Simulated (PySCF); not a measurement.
PySCF input (TPSSh/def2-TZVPD):

```python
from pyscf import gto, scf, dft

mol = gto.M(
    atom='''
    C    -0.00000000   -0.00000000   -0.00000000
    H     0.00360111    1.07859343   -0.02702022
    H     0.93257816   -0.54247981    0.01097634
    H    -0.93617928   -0.53611362    0.01604388
    ''',
    basis='def2-tzvpd',
    charge=0,
    spin=1,
    verbose=4,
)

mf = dft.UKS(mol, xc='tpssh').density_fit(auxbasis='def2-universal-jkfit')
mf.grids.level = 3
mf.conv_tol = 1e-9
mf.max_cycle = 100
mf.max_memory = 1500
mf.kernel()
if not mf.converged:
    mf = mf.newton()
    mf.kernel(mf.make_rdm1())
for _ in range(2):
    mo, _, stable, _ = mf.stability(return_status=True)
    if stable:
        break
    mf.kernel(mf.make_rdm1(mo, mf.mo_occ))
mf.analyze()
```

Output:

```
PySCF version 2.14.0

[INPUT] verbose = 4
[INPUT] num. atoms = 4
[INPUT] num. electrons = 9
[INPUT] charge = 0
[INPUT] spin (= nelec alpha-beta = 2S) = 1
[INPUT] symmetry False subgroup None
[INPUT] Mole.unit = angstrom
[INPUT] Symbol           X                Y                Z      unit          X                Y                Z       unit  Magmom
[INPUT]  1 C      0.000000000000   0.000000000000   0.000000000000 AA    0.000000000000   0.000000000000   0.000000000000 Bohr   0.0
[INPUT]  2 H      0.003601110000   1.078593430000  -0.027020220000 AA    0.006805111644   2.038246182455  -0.051060815625 Bohr   0.0
[INPUT]  3 H      0.932578160000  -0.542479810000   0.010976340000 AA    1.762317312151  -1.025138269006   0.020742276450 Bohr   0.0
[INPUT]  4 H     -0.936179280000  -0.536113620000   0.016043880000 AA   -1.769122442693  -1.013107913449   0.030318539175 Bohr   0.0

nuclear repulsion = 9.67780651123882
number of shells = 28
number of NR pGTOs = 85
number of NR cGTOs = 64
basis = def2-tzvpd
ecp = {}

******** <class 'pyscf.df.df_jk.DFUKS'> ********
method = DFUKS
initial guess = minao
damping factor = 0
level_shift factor = 0
DIIS = <class 'pyscf.scf.diis.CDIIS'>
diis_start_cycle = 1
diis_space = 8
diis_damp = 0
SCF conv_tol = 1e-09
SCF conv_tol_grad = None
SCF max_cycles = 100
direct_scf = False
number electrons alpha = 5  beta = 4
XC library pyscf.dft.libxc version 7.1.2
    S. Lehtola, C. Steigemann, M. J. T. Oliveira, and M. A. L. Marques,  SoftwareX 7, 1–5 (2018)
XC functionals = tpssh
    V. N. Staroverov, G. E. Scuseria, J. Tao, and J. P. Perdew,  J. Chem. Phys. 119, 12129 (2003)
radial grids:
    Treutler-Ahlrichs [JCP 102, 346 (1995); DOI:10.1063/1.469408] (M4) radial grids

becke partition: Becke, JCP 88, 2547 (1988); DOI:10.1063/1.454033
pruning grids: <function nwchem_prune>
grids dens level: 3
symmetrized grids: False
atomic radii adjust function: <function treutler_atomic_radii_adjust>
small_rho_cutoff = 0
Set gradient conv threshold to 3.16228e-05
tot grids = 43544
******** <class 'pyscf.df.df.DF'> ********
auxbasis = def2-universal-jkfit
init E= -39.6707529674206
  alpha nocc = 5  HOMO = -0.211656742468293  LUMO = -0.000610781899489155
  beta  nocc = 4  HOMO = -0.452354515395996  LUMO = -0.211656742468296

WARN: HOMO -0.211656742468293 >= LUMO -0.211656742468296

cycle= 1 E= -39.849741584902  delta_E= -0.179  |g|= 0.138  |ddm|= 0.795
[...]
  beta  nocc = 4  HOMO = -0.397104853756689  LUMO = -0.0745183879315512
  HOMO = -0.223057462796  LUMO = -0.0745183879316  gap/eV = 4.04195
Extra cycle  E= -39.8608129074849  delta_E= -5.68e-14  |g|= 1.13e-07  |ddm|= 8.7e-07
converged SCF energy = -39.8608129074849  <S^2> = 0.75530928  2S+1 = 2.0053023
uhf_internal: lowest eigs of H = [0.41543614 0.49160823 0.49161959]
<class 'pyscf.df.df_jk.DFUKS'> wavefunction is stable in the internal stability analysis
**** SCF Summaries ****
Total Energy =                         -39.860812907484913
Nuclear Repulsion Energy =               9.677806511238824
One-electron Energy =                  -71.669687622426963
Two-electron Energy =                   22.131068203703219
Two-electron Coulomb Energy =           28.642916504667092
DFT Exchange-Correlation Energy =       -6.511848300963873
HOMO-LUMO gap [eV] =                     4.041954105177713
**** MO energy ****
                             alpha | beta                alpha | beta
MO #1   energy= -10.1241499246758  | -10.1082563950995  occ= 1 | 1
MO #2   energy= -0.671083697321126 | -0.630643063039656 occ= 1 | 1
MO #3   energy= -0.405061076878138 | -0.397105080323827 occ= 1 | 1
MO #4   energy= -0.405060313170856 | -0.397104853756689 occ= 1 | 1
MO #5   energy= -0.223057462795541 | -0.0745183879315512 occ= 1 | 0
MO #6   energy= 0.0125677981472911 | 0.0223526943953019 occ= 0 | 0
MO #7   energy= 0.0928358095554798 | 0.0967755352945045 occ= 0 | 0
MO #8   energy= 0.0928363662835587 | 0.0967763032325393 occ= 0 | 0
MO #9   energy= 0.125576667385132  | 0.131408953365266  occ= 0 | 0
MO #10  energy= 0.129915939058371  | 0.131410269671116  occ= 0 | 0
MO #11  energy= 0.129917256314003  | 0.147201583849346  occ= 0 | 0
MO #12  energy= 0.158806542003018  | 0.190008304150506  occ= 0 | 0
MO #13  energy= 0.178742784330083  | 0.190008794925505  occ= 0 | 0
MO #14  energy= 0.178744439873798  | 0.193741769778682  occ= 0 | 0
MO #15  energy= 0.235131277224376  | 0.249468744680684  occ= 0 | 0
MO #16  energy= 0.294276720776835  | 0.294281119294262  occ= 0 | 0
MO #17  energy= 0.294474925506325  | 0.305684944689148  occ= 0 | 0
MO #18  energy= 0.294475768668153  | 0.305689177811197  occ= 0 | 0
MO #19  energy= 0.296059614868449  | 0.308838740901058  occ= 0 | 0
MO #20  energy= 0.322428432225468  | 0.330383488114464  occ= 0 | 0
MO #21  energy= 0.32243093160291   | 0.330385898275928  occ= 0 | 0
MO #22  energy= 0.40763165746051   | 0.419533335555493  occ= 0 | 0
MO #23  energy= 0.416389213285328  | 0.41953401783008   occ= 0 | 0
MO #24  energy= 0.416390225085897  | 0.445726794705022  occ= 0 | 0
MO #25  energy= 0.429248953035091  | 0.449816949859884  occ= 0 | 0
MO #26  energy= 0.439989135673978  | 0.450503048962135  occ= 0 | 0
MO #27  energy= 0.439990321811845  | 0.450504054527769  occ= 0 | 0
MO #28  energy= 0.683531094022737  | 0.708689535354288  occ= 0 | 0
MO #29  energy= 0.710023428474121  | 0.726500974697491  occ= 0 | 0
MO #30  energy= 0.710023989847838  | 0.726513741445071  occ= 0 | 0
MO #31  energy= 0.779694551684828  | 0.826900257175914  occ= 0 | 0
MO #32  energy= 0.779696021876851  | 0.82690785246087   occ= 0 | 0
MO #33  energy= 0.929246707358416  | 0.941322915523218  occ= 0 | 0
MO #34  energy= 0.929246722011011  | 0.941323993327547  occ= 0 | 0
MO #35  energy= 0.984618275521633  | 1.02905428609122   occ= 0 | 0
MO #36  energy= 1.42507080861267   | 1.50412316022364   occ= 0 | 0
MO #37  energy= 1.57275383127452   | 1.59256630123705   occ= 0 | 0
MO #38  energy= 1.6196868895585    | 1.65567434391021   occ= 0 | 0
MO #39  energy= 1.75590407537133   | 1.78846426970164   occ= 0 | 0
MO #40  energy= 1.75590417581995   | 1.78847829467117   occ= 0 | 0
MO #41  energy= 1.87263088085931   | 1.9214173319328    occ= 0 | 0
MO #42  energy= 1.92542429983258   | 1.95992707978852   occ= 0 | 0
MO #43  energy= 1.92542495931789   | 1.95993142102891   occ= 0 | 0
MO #44  energy= 2.20294655885183   | 2.23318075073131   occ= 0 | 0
MO #45  energy= 2.20294677498587   | 2.23318606695243   occ= 0 | 0
MO #46  energy= 2.2177244669979    | 2.25412912364252   occ= 0 | 0
MO #47  energy= 2.48515761028403   | 2.51736570760103   occ= 0 | 0
MO #48  energy= 2.48515868099282   | 2.51737081895425   occ= 0 | 0
MO #49  energy= 2.63494469737763   | 2.67619586867346   occ= 0 | 0
MO #50  energy= 2.6349447695049    | 2.67622251125671   occ= 0 | 0
MO #51  energy= 2.66196625392017   | 2.72526242608982   occ= 0 | 0
MO #52  energy= 3.0540778897193    | 3.15565681473184   occ= 0 | 0
MO #53  energy= 3.05408016344483   | 3.15568115477747   occ= 0 | 0
MO #54  energy= 3.16896560425728   | 3.23307521676824   occ= 0 | 0
MO #55  energy= 3.18466552551156   | 3.2393882789874    occ= 0 | 0
MO #56  energy= 3.18466601331561   | 3.23939065187272   occ= 0 | 0
MO #57  energy= 3.31670701433451   | 3.38033025000222   occ= 0 | 0
MO #58  energy= 3.31670704276077   | 3.38036179574086   occ= 0 | 0
MO #59  energy= 3.57576565958436   | 3.65260445333489   occ= 0 | 0
MO #60  energy= 3.69809249675829   | 3.76553243969482   occ= 0 | 0
MO #61  energy= 4.2430525548881    | 4.35241426562091   occ= 0 | 0
MO #62  energy= 4.24305430938133   | 4.35247153352615   occ= 0 | 0
MO #63  energy= 4.74661701284375   | 4.90172391534698   occ= 0 | 0
MO #64  energy= 22.16059037635     | 22.1886014362617   occ= 0 | 0

To work with the spin densities directly, `use mulliken_meta_spin()` only printing them here.

 ** Mulliken spin pop alpha/beta on meta-lowdin orthogonal AOs **
 ** Mulliken Spin Density (per AO)  **
spin_pop of  0 C 1s       -0.00001
spin_pop of  0 C 2s        0.05281
spin_pop of  0 C 3s       -0.00044
spin_pop of  0 C 4s        0.00006
spin_pop of  0 C 5s        0.00000
spin_pop of  0 C 6s        0.00001
spin_pop of  0 C 2px       0.02519
spin_pop of  0 C 2py       0.02578
spin_pop of  0 C 2pz       0.98314
spin_pop of  0 C 3px      -0.00024
spin_pop of  0 C 3py      -0.00023
spin_pop of  0 C 3pz       0.00673
spin_pop of  0 C 4px       0.00002
spin_pop of  0 C 4py       0.00002
spin_pop of  0 C 4pz       0.00026
spin_pop of  0 C 3dxy      0.00001
spin_pop of  0 C 3dyz     -0.00000
spin_pop of  0 C 3dz^2    -0.00196
spin_pop of  0 C 3dxz     -0.00000
spin_pop of  0 C 3dx2-y2    0.00001
spin_pop of  0 C 4dxy     -0.00009
spin_pop of  0 C 4dyz     -0.00000
spin_pop of  0 C 4dz^2    -0.00004
spin_pop of  0 C 4dxz     -0.00000
spin_pop of  0 C 4dx2-y2   -0.00009
spin_pop of  0 C 5dxy     -0.00001
spin_pop of  0 C 5dyz     -0.00000
spin_pop of  0 C 5dz^2    -0.00002
spin_pop of  0 C 5dxz     -0.00000
spin_pop of  0 C 5dx2-y2   -0.00001
spin_pop of  0 C 4f-3      0.00021
spin_pop of  0 C 4f-2     -0.00000
spin_pop of  0 C 4f-1     -0.00021
spin_pop of  0 C 4f+0      0.00008
spin_pop of  0 C 4f+1     -0.00021
[...]
```
